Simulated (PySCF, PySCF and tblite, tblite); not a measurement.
# C₃H₆O: conformers and averaged spectra, part 2 of 2

PySCF and tblite. Atoms count from 0. The steps go on from the part before.

## 10. Couplings, conformer 2: B3LYP/pcJ-1

What the job is given:

```
{"job": {"xc": "B3LYP", "basis": "pcJ-1", "kind": "j"}, "charge": 0, "multiplicity": 1}
O      1.326674    -0.735843    -0.811113
C      0.459141    -0.415853     0.220022
C     -0.986608    -0.360529    -0.127121
C     -0.247932     0.908077     0.210765
H      2.147145    -0.253225    -0.664242
H      0.721331    -0.836053     1.202202
H     -1.226657    -0.529507    -1.179869
H     -1.715892    -0.757708     0.583303
H     -0.454570     1.404904     1.162750
H     -0.013750     1.580392    -0.619226
```

Log:

```text
coarse grid: 8064 points
cycle   1  E = -192.9948109231  dE =  5.144e-01  |g| = 6.735e-01  |ddm| = 2.379e+00
cycle   2  E = -192.9073763212  dE =  8.743e-02  |g| = 9.809e-01  |ddm| = 1.305e+00
cycle   3  E = -193.0790956863  dE = -1.717e-01  |g| = 7.590e-02  |ddm| = 8.604e-01
cycle   4  E = -193.0798603296  dE = -7.646e-04  |g| = 4.356e-02  |ddm| = 8.154e-02
cycle   5  E = -193.0802867337  dE = -4.264e-04  |g| = 4.770e-03  |ddm| = 3.492e-02
cycle   6  E = -193.0802911063  dE = -4.373e-06  |g| = 8.805e-04  |ddm| = 4.654e-03
final grid: 77064 points
cycle   7  E = -193.1220728630  dE = -9.935e-05  |g| = 4.876e-03  |ddm| = 1.406e-02
cycle   8  E = -193.1220695452  dE =  3.318e-06  |g| = 5.933e-03  |ddm| = 7.645e-03
cycle   9  E = -193.1220776363  dE = -8.091e-06  |g| = 6.516e-04  |ddm| = 4.618e-03
cycle  10  E = -193.1220776665  dE = -3.024e-08  |g| = 5.085e-04  |ddm| = 7.959e-04
cycle  11  E = -193.1220777109  dE = -4.439e-08  |g| = 1.930e-05  |ddm| = 3.619e-04
cycle  12  E = -193.1220777110  dE = -6.338e-11  |g| = 6.290e-06  |ddm| = 2.464e-05
converged SCF energy = -193.1220777110

Indirect spin-spin couplings (Hz)
  i      j    bonds     total        FC       PSO       DSO        SD
  0 O    1 C    1     21.886    22.050    -0.051    -0.113         -
  0 O    2 C    2     -7.479    -7.607     0.108     0.019         -
  0 O    3 C    2      0.934     0.558     0.345     0.031         -
  0 O    4 H    1    -70.465   -57.746   -12.401    -0.318         -
  0 O    5 H    2     -5.059    -4.666    -0.624     0.231         -
  0 O    6 H    3     -3.277    -3.203    -0.042    -0.032         -
  0 O    7 H    3     -3.555    -3.596    -0.228     0.268         -
  0 O    8 H    3      0.665     0.533    -0.159     0.291         -
  0 O    9 H    3     -3.715    -3.670    -0.074     0.028         -
  1 C    2 C    1     20.616    21.766    -1.368     0.218         -
  1 C    3 C    1     14.934    15.940    -1.222     0.216         -
  1 C    4 H    2     -3.491    -3.398     0.408    -0.501         -
  1 C    5 H    1    185.542   184.485    -0.080     1.137         -
  1 C    6 H    2     -4.378    -4.412     0.271    -0.236         -
  1 C    7 H    2     -0.156    -0.186     0.292    -0.263         -
  1 C    8 H    2      0.168     0.089     0.335    -0.256         -
  1 C    9 H    2     -3.488    -3.551     0.303    -0.240         -
  2 C    3 C    1     14.418    14.789    -0.538     0.167         -
  2 C    4 H    3      8.658     8.755     0.650    -0.747         -
  2 C    5 H    2      0.902     0.942     0.280    -0.321         -
  2 C    6 H    1    169.612   168.107     0.682     0.823         -
  2 C    7 H    1    169.021   167.431     0.808     0.782         -
  2 C    8 H    2     -2.557    -2.729     0.547    -0.375         -
  2 C    9 H    2     -2.007    -2.145     0.473    -0.335         -
  3 C    4 H    3      0.975     0.990     0.214    -0.230         -
  3 C    5 H    2      3.592     3.622     0.289    -0.318         -
  3 C    6 H    2     -2.047    -2.173     0.466    -0.340         -
  3 C    7 H    2     -2.557    -2.725     0.548    -0.380         -
  3 C    8 H    1    167.682   166.058     0.851     0.773         -
  3 C    9 H    1    168.083   166.485     0.786     0.812         -
  4 H    5 H    3     -0.390    -0.154     1.289    -1.525         -
  4 H    6 H    4     -0.949    -0.769     2.337    -2.517         -
  4 H    7 H    4      1.048     1.194     2.500    -2.647         -
  4 H    8 H    4     -0.404    -0.251     1.229    -1.381         -
  5 H    6 H    3      3.139     3.245     2.723    -2.829         -
  5 H    7 H    3      7.625     7.699     0.228    -0.302         -
  5 H    8 H    3      6.051     6.115     0.253    -0.316         -
  5 H    9 H    3      3.035     3.131     2.714    -2.810         -
  6 H    7 H    2     -5.947    -6.100     3.162    -3.008         -
  6 H    8 H    3      7.720     7.762     2.760    -2.802         -
  6 H    9 H    3     12.484    12.523     0.212    -0.252         -
  7 H    8 H    3     11.099    11.161     0.485    -0.547         -
  7 H    9 H    3      7.357     7.397     2.751    -2.791         -
  8 H    9 H    2     -5.503    -5.674     3.175    -3.005         -
```

It took 6.3 s on 1 thread of Arm Neoverse V2, shared host; peak memory 0.76 GiB.

This run: HOMO -7.22 eV, LUMO 1.18 eV; dipole 1.57 D.

## 11. Averages: properties at WP04/pcSseg-1 in chloroform

What the job is given:

```
{"job": {"study": "conf", "smiles": "OC1CC1", "search": {"seed": 6117, "n_embed": 90, "ff_keep": 14, "window": 3.0, "nmax": 8, "temps": [180, 230, 298.15, 330, 400], "t_ref": 298.15, "order": 0.001, "geom": true}, "level": {"nmr": {"xc": "WP04", "basis": "pcSseg-1", "solvent": "chloroform"}, "sp": {"xc": "PBE0", "basis": "def2-TZVP", "solvent": "chloroform"}, "j": {"xc": "B3LYP", "basis": "pcJ-1", "top": 4}}, "kind": "conf"}, "charge": 0, "multiplicity": 1}
O      1.326674    -0.735843    -0.811113
C      0.459141    -0.415853     0.220022
C     -0.986608    -0.360529    -0.127121
C     -0.247932     0.908077     0.210765
H      2.147145    -0.253225    -0.664242
H      0.721331    -0.836053     1.202202
H     -1.226657    -0.529507    -1.179869
H     -1.715892    -0.757708     0.583303
H     -0.454570     1.404904     1.162750
H     -0.013750     1.580392    -0.619226
```

Log:

```text
conformer  sym    E(xTB)   E(DFT)   G(298.15 K)  weight  dipole/D
    1     Cs      0.000    1.606    2.274   0.0211    1.777
    2     C1      1.380    0.000    0.000   0.9789    1.795

mean shielding (ppm) by class
class atoms           180 K      230 K   298.15 K      330 K      400 K
  0 O  0             280.29    280.333    280.422    280.471    280.585
  1 C  1            123.245    123.235    123.214    123.202    123.175
  2 C  2,3          162.352    162.361    162.381    162.392    162.417
  3 H  4             30.086     30.096     30.116     30.126     30.152
  4 H  5             28.319      28.32     28.323     28.324     28.327
  5 H  6,9           30.962     30.963     30.966     30.967     30.971
  6 H  7,8           30.995     30.994     30.994     30.994     30.993
```

Wall time 29 s (1 thread of Arm Neoverse V2, shared host). This counts the runs that the step sums up.

The search (ETKDG and KDG, MMFF94s, GFN2-xTB) embedded 90 structures, kept 2 distinct ones after the force field and 2 after xTB; 2 were carried on (window 3.0 kcal/mol at the search's own energies). Energies: PBE0/def2-TZVP in chloroform with D3(BJ).

The conformers at 298 K:

```
no.  group  mirror pair  ΔE xTB  ΔE DFT    ΔG  weight (%)  μ (D)  H4–O0–C1–C2 (°)      A, B, C (GHz)
  1     Cs           no    0.00    1.61  2.27         2.1   1.78               37  16.87, 6.79, 5.95
  2     C1          yes    1.38    0.00  0.00        97.9   1.79              146  16.88, 6.96, 6.00
```

Energies in kcal/mol. ΔG holds xTB vibrations and rotation, symmetry numbers and mirror pairs.

Weights (%) by temperature:

| no. | 180 K | 230 K | 298 K | 330 K | 400 K |
| --- | --- | --- | --- | --- | --- |
| 2 | 99.7 | 99.1 | 97.9 | 97.2 | 95.7 |
| 1 | 0.3 | 0.9 | 2.1 | 2.8 | 4.3 |

How the weights hang on the way they are made:

```
                      scheme    2   1  mean μ (D)
             DFT free energy   98   2        1.79
DFT energy, symmetry counted   97   3        1.79
            DFT energy alone   94   6        1.79
xTB energy, symmetry counted   16  84        1.78
             xTB free energy   23  77        1.78
       lowest conformer only  100   0        1.79
               equal weights   50  50        1.79
```

Shifts against references run at the same level (¹³C TMS 173.1, ¹⁷O H2O 324.9, ¹H TMS 31.55 ppm of shielding), by class of atoms, at 298 K:

```csv
atoms,environment,no. 2,no. 1,average,measured
C1,three-membered-ring carbon,49.9,51.6,49.9,45.7
"C2, C3",three-membered-ring carbon,10.8,9.1,10.7,6.8
H5,hydrogen on a three-membered-ring carbon,3.23,3.03,3.22,3.35
H4,hydrogen on an alcohol oxygen,1.47,-0.16,1.43,–
"H6, H9",hydrogen on a three-membered-ring carbon,0.59,0.36,0.58,–
"H7, H8",hydrogen on a three-membered-ring carbon,0.55,0.60,0.55,–
O0,alcohol oxygen,44.6,37.3,44.5,–
```

Measured: solution, not stated per compound (mostly CDCl3 or CCl4); Pretsch, Buehlmann, Badertscher, Structure Determination of Organic Compounds, 4th ed. (2009).

Couplings (Hz, B3LYP/pcJ-1; one pair named for each class, the eight largest averages at most for each number of bonds), from conformers that hold 100 % of the weight:

| pair | bonds | no. 2 | no. 1 | average |
| --- | --- | --- | --- | --- |
| C1–H5 | 1 | 185.5 | 188.3 | 185.6 |
| C2–H6 | 1 | 168.8 | 163.3 | 168.7 |
| C2–H7 | 1 | 168.3 | 169.2 | 168.4 |
| O0–H4 | 1 | -70.5 | -74.0 | -70.5 |
| O0–C1 | 1 | 21.9 | 25.1 | 21.9 |
| C1–C2 | 1 | 17.8 | 16.9 | 17.8 |
| C2–C3 | 1 | 14.4 | 11.8 | 14.4 |
| H6–H7 | 2 | -5.7 | -7.4 | -5.8 |
| O0–H5 | 2 | -5.1 | -20.5 | -5.4 |
| C1–H6 | 2 | -3.9 | -3.8 | -3.9 |
| C1–H4 | 2 | -3.5 | -4.2 | -3.5 |
| O0–C2 | 2 | -3.3 | 0.5 | -3.2 |
| C2–H8 | 2 | -2.6 | -2.9 | -2.6 |
| C2–H5 | 2 | 2.2 | 0.7 | 2.2 |
| C2–H9 | 2 | -2.0 | -2.0 | -2.0 |
| H6–H9 | 3 | 12.5 | 12.8 | 12.5 |
| H7–H8 | 3 | 11.1 | 11.7 | 11.1 |
| H6–H8 | 3 | 7.5 | 7.6 | 7.5 |
| H5–H7 | 3 | 6.8 | 7.8 | 6.9 |
| C2–H4 | 3 | 4.8 | 1.1 | 4.7 |
| O0–H6 | 3 | -3.5 | -2.4 | -3.5 |
| H5–H6 | 3 | 3.1 | 3.9 | 3.1 |
| O0–H7 | 3 | -1.4 | -0.8 | -1.4 |

Effective distances for nuclear Overhauser effects, ⟨r⁻⁶⟩^(−1/6) as a mean over all pairs of two classes, so longer than the nearest pair where a class holds remote atoms (Å): H6···H7 2.06; H4···H5 2.43; H5···H7 2.52; H4···H6 3.01; H5···H6 3.10; H4···H7 3.78.

## 12. Results

This closing draws on all 2 parts.

| quantity | value |
| --- | --- |
| conformers | 2; the first in weight is no. 2 (C1), 98 % at 298 K |
| root-mean-square dipole | 1.79 D |
| averaged ¹³C shifts (WP04/pcSseg-1 in chloroform) | 49.9, 10.7 ppm |
| averaged ¹H shifts (WP04/pcSseg-1 in chloroform) | 3.22, 1.43, 0.58, 0.55 ppm |

What this shows: At 298 K conformer 2 holds 98 % of the ensemble (100 % at 180 K, 96 % at 400 K). xTB puts no. 1 lowest, DFT no. 2. Against 2 measured ¹³C shifts the average misses by 4.1 ppm, the leading conformer alone by 4.1 ppm. Against 1 measured ¹H shift the average misses by 0.13 ppm, the leading conformer alone by 0.12 ppm. Vibration is missing from the shifts, so part of that gap is not the functional's. Protons on O, N, S or Se exchange and bind to solvent, so their values hold for the lone molecule only.
